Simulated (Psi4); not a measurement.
# C2H2 (SMILES C#C): CAM-B3LYP/def2-TZVPPD, part 2 of 2

Psi4 1.11. The steps go on from the part before.

**3. The doublet cation at the same level**

File job.dat:

```
memory 1600 mb

molecule system {
  1 2
  C      0.155500    -0.542100     0.200400
  C     -0.155500     0.542100    -0.200400
  H      0.432200    -1.506500     0.556900
  H     -0.432200     1.506500    -0.556900
  symmetry c1
  no_reorient
  no_com
}

set basis def2-TZVPPD
set reference uks
set puream true
set e_convergence 1e-09
set d_convergence 1e-08
set scf_type pk
set dft_radial_points 99
set dft_spherical_points 590
set maxiter 200

energy_value = gradient('cam-b3lyp')
print_variables()
```

Command:

```sh
psi4 -n 1 job.dat job.out
```

job.out:

```text
Psi4 1.11 release

gradient() will perform analytic gradient computation.

   => Loading Basis Set <=

    Name: DEF2-TZVPPD
    Role: ORBITAL
    Keyword: BASIS

         ---------------------------------------------------------
                                   SCF
                              UKS Reference
                        1 Threads,   1525 MiB Core
         ---------------------------------------------------------

  ==> Geometry <==

    Molecular point group: c1
    Full point group: S2

    Geometry (in Angstrom), charge = 1, multiplicity = 2:

       Center              X                  Y                   Z               Mass
    ------------   -----------------  -----------------  -----------------  -----------------
         C            0.155500000000    -0.542100000000     0.200400000000    12.000000000000
         C           -0.155500000000     0.542100000000    -0.200400000000    12.000000000000
         H            0.432200000000    -1.506500000000     0.556900000000     1.007825032230
         H           -0.432200000000     1.506500000000    -0.556900000000     1.007825032230

  Running in c1 symmetry.

  Rotational constants: A = 3316189197.51635  B =      1.18939  C =      1.18939 [cm^-1]
  Rotational constants: A = 99416851071647.25000  B =  35656.97404  C =  35656.97403 [MHz]
  Nuclear repulsion =   24.845404811350292

  Charge       = 1
  Multiplicity = 2
  Electrons    = 13
  Nalpha       = 7
  Nbeta        = 6

  ==> Algorithm <==

  SCF Algorithm Type is PK.
  DIIS enabled.
  MOM disabled.
  Fractional occupation disabled.
  Guess Type is SAD.
  Energy threshold   = 1.00e-09
  Density threshold  = 1.00e-08
  Integral threshold = 1.00e-12

  ==> Primary Basis <==

  Basis Set: DEF2-TZVPPD
    Blend: DEF2-TZVPPD
    Number of shells: 40
    Number of basis functions: 108
    Number of Cartesian functions: 122
    Spherical Harmonics?: true
    Max angular momentum: 3

  ==> DFT Potential <==

   => LibXC <=

    Version 7.1.2

   => Composite Functional: CAM-B3LYP <=

    CAM-B3LYP Hyb-GGA Exchange-Correlation Functional

    Deriv               =              1
    GGA                 =           TRUE
    Meta                =          FALSE

    Exchange Hybrid     =           TRUE
    MP2 Hybrid          =          FALSE

   => Exchange Functionals <=

    0.3500         Becke 88 [omega = 0.3300]
    0.4600   Short-range recipe for B88 functional - erf [omega = 0.3300]

   => Exact (HF) Exchange <=

    0.4600            HF,LR [omega = 0.3300]
    0.1900               HF

   => Correlation Functionals <=

    0.1900   Vosko, Wilk & Nusair (VWN5)
    0.8100   Lee, Yang & Parr

   => LibXC Density Thresholds  <==

    XC_HYB_GGA_XC_CAM_B3LYP:  1.00E-14

   => Molecular Quadrature <=

    Radial Scheme          =       TREUTLER
    Pruning Scheme         =           NONE
    Nuclear Scheme         =       TREUTLER

    Blocking Scheme        =         OCTREE
    BS radius alpha        =              1
    Pruning alpha          =              1
    Radial Points          =             99
    Spherical Points       =            590
    Total Points           =         226726
    Total Blocks           =           1692
    Max Points             =            256
    Max Functions          =            108
    Weights Tolerance      =       1.00E-15

  ==> Integral Setup <==

  Using in-core PK algorithm.
   Calculation information:
      Number of atoms:                   4
      Number of AO shells:              40
      Number of primitives:             62
      Number of atomic orbitals:       122
      Number of basis functions:       108

      Integral cutoff                 1.00e-12
      Number of threads:                 1

  Performing in-core PK
  Using 51976323 doubles for integral storage.
  We computed 334810 shell quartets total.
  Whereas there are 336610 unique shell quartets.

  Computing range-separated integrals for PK
  We computed 334810 wK shell quartets total.
  Whereas there are 336610 wK unique shell quartets.

  ==> DiskJK: Disk-Based J/K Matrices <==

    J tasked:                  Yes
    K tasked:                  Yes
    wK tasked:                 Yes
    Omega:               3.300E-01
    Memory [MiB]:             1037
    Schwarz Cutoff:          1E-12

  Cached 14.3% of DFT collocation blocks in 0.095 [GiB].

  Minimum eigenvalue in the overlap matrix is 5.1334485224E-07.
  Reciprocal condition number of the overlap matrix is 6.4838386958E-08.
    Using symmetric orthogonalization.

  ==> Pre-Iterations <==

  SCF Guess: Superposition of Atomic Densities via on-the-fly atomic UHF (no occupation information).

   -------------------------
    Irrep   Nso     Nmo
   -------------------------
     A        108     108
   -------------------------
    Total     108     108
   -------------------------

  ==> Iterations <==

                        Total Energy        Delta E     RMS |[F,P]|

   @UKS iter SAD:   -76.55440077616377   -7.65544e+01   0.00000e+00
   @UKS iter   1:   -76.87152169208794   -3.17121e-01   2.35247e-03 DIIS/ADIIS
   @UKS iter   2:   -76.89222711813544   -2.07054e-02   9.77191e-04 DIIS/ADIIS
   @UKS iter   3:   -76.89742441979617   -5.19730e-03   1.14552e-04 DIIS/ADIIS
   @UKS iter   4:   -76.89750868174282   -8.42619e-05   1.27774e-05 DIIS
   @UKS iter   5:   -76.89751075216263   -2.07042e-06   3.73016e-06 DIIS
   @UKS iter   6:   -76.89751099102133   -2.38859e-07   6.40708e-07 DIIS
   @UKS iter   7:   -76.89751099751496   -6.49362e-09   6.89350e-08 DIIS
   @UKS iter   8:   -76.89751099756762   -5.26654e-11   9.54611e-09 DIIS
  Energy and wave function converged.

  ==> Post-Iterations <==

   Electrons on quadrature grid:
      Nalpha   =    7.0000000007 ; deviation = 7.030e-10
      Nbeta    =    6.0000000004 ; deviation = 4.499e-10
      Ntotal   =   13.0000000012 ; deviation = 1.153e-09

   @Spin Contamination Metric:   1.800276069E-03
   @S^2 Expected:                7.500000000E-01
   @S^2 Observed:                7.518002761E-01
   @S   Expected:                5.000000000E-01
   @S   Observed:                5.000000000E-01

    Orbital Energies [Eh]
    ---------------------

    Alpha Occupied:

       1A    -10.644333     2A    -10.641533     3A     -1.229350
       4A     -0.967594     5A     -0.904121     6A     -0.753100
       7A     -0.714644

    Alpha Virtual:

       8A     -0.262082     9A     -0.235904    10A     -0.136331
      11A     -0.135372    12A     -0.100765    13A     -0.039349
      14A     -0.036800    15A     -0.029919    16A      0.001960
      17A      0.002628    18A      0.020983    19A      0.027554
      20A      0.065986    21A      0.084707    22A      0.101320
      23A      0.111176    24A      0.118859    25A      0.128970
      26A      0.129088    27A      0.144401    28A      0.196298
      29A      0.197549    30A      0.288874    31A      0.295009
      32A      0.299464    33A      0.352961    34A      0.396519
      35A      0.408169    36A      0.424415    37A      0.459458
      38A      0.506632    39A      0.514723    40A      0.515727
      41A      0.616974    42A      0.628660    43A      0.663949
      44A      0.759702    45A      0.787275    46A      0.788371
      47A      0.789142    48A      0.795694    49A      1.047559
      50A      1.068170    51A      1.147782    52A      1.206978
      53A      1.229049    54A      1.231960    55A      1.372199
      56A      1.375684    57A      1.388936    58A      1.506345
      59A      1.569374    60A      1.720077    61A      1.742684
      62A      1.925342    63A      2.148006    64A      2.148194
      65A      2.186142    66A      2.226849    67A      2.227030
      68A      2.347978    69A      2.503965    70A      2.532588
      71A      2.648584    72A      2.648796    73A      2.722765
      74A      2.724206    75A      2.744474    76A      2.751344
      77A      2.760639    78A      2.789838    79A      2.789861
      80A      2.840588    81A      2.903775    82A      2.917292
      83A      2.917440    84A      2.949136    85A      2.966723
      86A      3.374343    87A      3.374534    88A      3.467149
      89A      3.718434    90A      3.733475    91A      3.852336
      92A      3.857646    93A      3.945787    94A      3.946224
      95A      3.995223    96A      4.248246    97A      4.376761
      98A      4.389957    99A      4.915481   100A      5.124453
     101A      5.127869   102A      5.146928   103A      5.179817
     104A      5.199648   105A      5.912626   106A      6.187740
     107A     23.054559   108A     23.507894

    Beta Occupied:

       1A    -10.636088     2A    -10.633492     3A     -1.183161
       4A     -0.954319     5A     -0.896944     6A     -0.701983

    Beta Virtual:

       7A     -0.475262     8A     -0.227955     9A     -0.200970
      10A     -0.135867    11A     -0.129208    12A     -0.097000
      13A     -0.034786    14A     -0.029169    15A     -0.026481
      16A      0.005333    17A      0.005747    18A      0.029356
      19A      0.033459    20A      0.067700    21A      0.087825
      22A      0.104313    23A      0.115984    24A      0.119188
      25A      0.128275    26A      0.128295    27A      0.145651
      28A      0.194996    29A      0.197168    30A      0.294196
      31A      0.295361    32A      0.298458    33A      0.357298
      34A      0.410610    35A      0.413113    36A      0.429080
      37A      0.462815    38A      0.510074    39A      0.539112
      40A      0.540122    41A      0.628852    42A      0.629644
      43A      0.667354    44A      0.770173    45A      0.791354
      46A      0.795105    47A      0.804941    48A      0.805725
      49A      1.072586    50A      1.072688    51A      1.155686
      52A      1.234548    53A      1.239848    54A      1.240213
      55A      1.381402    56A      1.392739    57A      1.395543
      58A      1.514592    59A      1.577842    60A      1.744940
      61A      1.747588    62A      1.935963    63A      2.171623
      64A      2.172548    65A      2.189285    66A      2.259683
      67A      2.259966    68A      2.351365    69A      2.537527
      70A      2.542099    71A      2.679527    72A      2.679877
      73A      2.757488    74A      2.757700    75A      2.761033
      76A      2.762071    77A      2.769501    78A      2.799497
      79A      2.799781    80A      2.839525    81A      2.916328
      82A      2.951967    83A      2.954562    84A      2.968402
      85A      2.968429    86A      3.381744    87A      3.382230
      88A      3.473226    89A      3.734306    90A      3.737171
      91A      3.852708    92A      3.854643    93A      3.962232
      94A      3.963098    95A      4.000716    96A      4.259788
      97A      4.390650    98A      4.391082    99A      4.917239
     100A      5.136192   101A      5.150505   102A      5.151765
     103A      5.202687   104A      5.203510   105A      5.919265
     106A      6.194495   107A     23.064387   108A     23.517586

    Final Occupation by Irrep:
              A
    DOCC [     6 ]
    SOCC [     1 ]
    NA   [     7 ]
    NB   [     6 ]

  @UKS Final Energy:   -76.89751099756762

   => Energetics <=

    Nuclear Repulsion Energy =             24.8454048113502921
    One-Electron Energy =                -147.0791252826136031
    Two-Electron Energy =                  53.4485982396669925
    DFT Exchange-Correlation Energy =      -8.1123887659713088
    Empirical Dispersion Energy =           0.0000000000000000
    VV10 Nonlocal Energy =                  0.0000000000000000
    Total Energy =                        -76.8975109975676219

  UHF NO Occupations:
  HONO-2 :    5  A 1.9996433
  HONO-1 :    6  A 1.9995979
  HONO-0 :    7  A 1.0000000
  LUNO+0 :    8  A 0.0004021
  LUNO+1 :    9  A 0.0003567
  LUNO+2 :   10  A 0.0000866
  LUNO+3 :   11  A 0.0000544

Computation Completed

Properties will be evaluated at   0.000000,   0.000000,   0.000000 [a0]

Properties computed using the SCF density matrix

 Multipole Moments:

 ------------------------------------------------------------------------------------
     Multipole            Electronic (a.u.)      Nuclear  (a.u.)        Total (a.u.)
 ------------------------------------------------------------------------------------

 L = 1.  Multiply by 2.5417464519 to convert [e a0] to [Debye]
 Dipole X            :          0.0000000            0.0000000            0.0000000
 Dipole Y            :         -0.0000000            0.0000000           -0.0000000
 Dipole Z            :          0.0000000            0.0000000            0.0000000
 Magnitude           :                                                    0.0000000

 ------------------------------------------------------------------------------------

	total time  =         25 seconds =       0.42 minutes

         ------------------------------------------------------------
                                   SCF GRAD
         ------------------------------------------------------------

  ==> Geometry <==

    Molecular point group: c1
    Full point group: S2

    Geometry (in Angstrom), charge = 1, multiplicity = 2:

       Center              X                  Y                   Z               Mass
    ------------   -----------------  -----------------  -----------------  -----------------
         C            0.155500000000    -0.542100000000     0.200400000000    12.000000000000
         C           -0.155500000000     0.542100000000    -0.200400000000    12.000000000000
         H            0.432200000000    -1.506500000000     0.556900000000     1.007825032230
         H           -0.432200000000     1.506500000000    -0.556900000000     1.007825032230

  Nuclear repulsion =   24.845404811350292

  ==> Basis Set <==

  Basis Set: DEF2-TZVPPD
    Blend: DEF2-TZVPPD
    Number of shells: 40
    Number of basis functions: 108
    Number of Cartesian functions: 122
    Spherical Harmonics?: true
    Max angular momentum: 3

  ==> DirectJKGrad: Integral-Direct SCF Gradients <==

    Gradient:                    1
    J tasked:                  Yes
    K tasked:                  Yes
    wK tasked:                 Yes
    Omega:               3.300E-01
    Integrals threads:           1
    Schwarz Cutoff:          1E-12

  ==> DFT Potential <==

   => LibXC <=

    Version 7.1.2

   => Composite Functional: CAM-B3LYP <=

    CAM-B3LYP Hyb-GGA Exchange-Correlation Functional

    Deriv               =              1
    GGA                 =           TRUE
    Meta                =          FALSE

    Exchange Hybrid     =           TRUE
    MP2 Hybrid          =          FALSE

   => Exchange Functionals <=

    0.3500         Becke 88 [omega = 0.3300]
    0.4600   Short-range recipe for B88 functional - erf [omega = 0.3300]

   => Exact (HF) Exchange <=

    0.4600            HF,LR [omega = 0.3300]
    0.1900               HF

   => Correlation Functionals <=

    0.1900   Vosko, Wilk & Nusair (VWN5)
    0.8100   Lee, Yang & Parr

   => LibXC Density Thresholds  <==

    XC_HYB_GGA_XC_CAM_B3LYP:  1.00E-14

   => Molecular Quadrature <=

    Radial Scheme          =       TREUTLER
    Pruning Scheme         =           NONE
    Nuclear Scheme         =       TREUTLER

    Blocking Scheme        =         OCTREE
    BS radius alpha        =              1
    Pruning alpha          =              1
    Radial Points          =             99
    Spherical Points       =            590
    Total Points           =         226726
    Total Blocks           =           1692
    Max Points             =            256
    Max Functions          =            108
    Weights Tolerance      =       1.00E-15

  -Total Gradient:
     Atom            X                  Y                   Z
    ------   -----------------  -----------------  -----------------
       1       -0.019226715778     0.067012913624    -0.024771408880
       2        0.019226715775    -0.067012913615     0.024771408877
       3       -0.002658980531     0.009273597377    -0.003428658146
       4        0.002658980534    -0.009273597386     0.003428658149

	total time  =         17 seconds =       0.28 minutes

  Variable Map:
  ----------------------------------------------------------------------------
  "CURRENT ENERGY"              =>     -76.897510997568
  "CURRENT REFERENCE ENERGY"    =>     -76.897510997568
  "DD SOLVATION ENERGY"         =>       0.000000000000
  "DFT FUNCTIONAL TOTAL ENERGY" =>     -76.897510997568
  "DFT TOTAL ENERGY"            =>     -76.897510997568
  "DFT VV10 ENERGY"             =>       0.000000000000
  "DFT XC ENERGY"               =>      -8.112388765971
  "GRID ELECTRONS ALPHA"        =>       7.000000000703
  "GRID ELECTRONS BETA"         =>       6.000000000450
  "GRID ELECTRONS TOTAL"        =>      13.000000001153
  "NUCLEAR REPULSION ENERGY"    =>      24.845404811350
  "ONE-ELECTRON ENERGY"         =>    -147.079125282614
  "PCM POLARIZATION ENERGY"     =>       0.000000000000
  "PE ENERGY"                   =>       0.000000000000
  "SCF ITERATION ENERGY"        =>     -76.897510997568
  "SCF ITERATIONS"              =>       8.000000000000
  "SCF TOTAL ENERGY"            =>     -76.897510997568
  "TWO-ELECTRON ENERGY"         =>      53.448598239667
  "XC GRID RADIAL POINTS"       =>      99.000000000000
  "XC GRID SPHERICAL POINTS"    =>     590.000000000000
  "XC GRID TOTAL POINTS"        =>  226726.000000000000

  Array Variable Map:
  ----------------------------------------------------------------------------
  "CURRENT DIPOLE"              =>       0.000000000041 ... 0.000000000051 1 by 3
  "CURRENT GRADIENT"            =>      -0.019226715778 ... 0.003428658149 4 by 3
  "DFT TOTAL GRADIENT"          =>      -0.019226715778 ... 0.003428658149 4 by 3
  "SCF DIPOLE"                  =>       0.000000000041 ... 0.000000000051 1 by 3
  "SCF TOTAL ENERGIES"          =>     -76.554400776164 ... -76.897510997568 1 by 9
  "SCF TOTAL GRADIENT"          =>      -0.019226715778 ... 0.003428658149 4 by 3

    Psi4 run time: 0:00:42.57
```

It took 44 s on 1 thread of Intel Xeon Platinum 8259CL at 2.50GHz (Skylake/Cascade Lake), shared host; peak memory 0.71 GiB.

**4. Outcome**

This closing draws on all 2 parts.

Level: CAM-B3LYP/def2-TZVPPD.

| quantity | value |
| --- | --- |
| singlet C2H2: total energy | -77.31485 Eh |
| singlet C2H2: dipole moment | 0.00 D |
| singlet C2H2: HOMO energy | -9.85 eV |
| singlet C2H2: LUMO energy | 1.17 eV |
| singlet C2H2: HOMO–LUMO gap | 11.02 eV |
| singlet C2H2: largest force on an atom | 0.477 eV/Å |
| doublet cation: total energy | -76.89751 Eh |
| doublet cation: HOMO energy (highest over α and β) | -19.10 eV |
| doublet cation: LUMO energy (lowest over α and β) | -12.93 eV |
| doublet cation: ⟨S²⟩ | 0.752 |
| doublet cation: largest force on an atom | 3.805 eV/Å |
| vertical ionisation energy (to the doublet cation) | 11.356 eV |

The vertical ionisation energy comes to 11.36 eV (262 kcal/mol). The largest force (singlet C2H2) is 0.48 eV/Å: the shape isn't a stationary point for this species at this level. −ε(HOMO) before ionisation, 9.85 eV, is 1.50 eV below this ionisation energy. The measured vertical value is 11.49 eV (NIST CCCBDB): this level is 0.13 eV (1.2 %) too low.
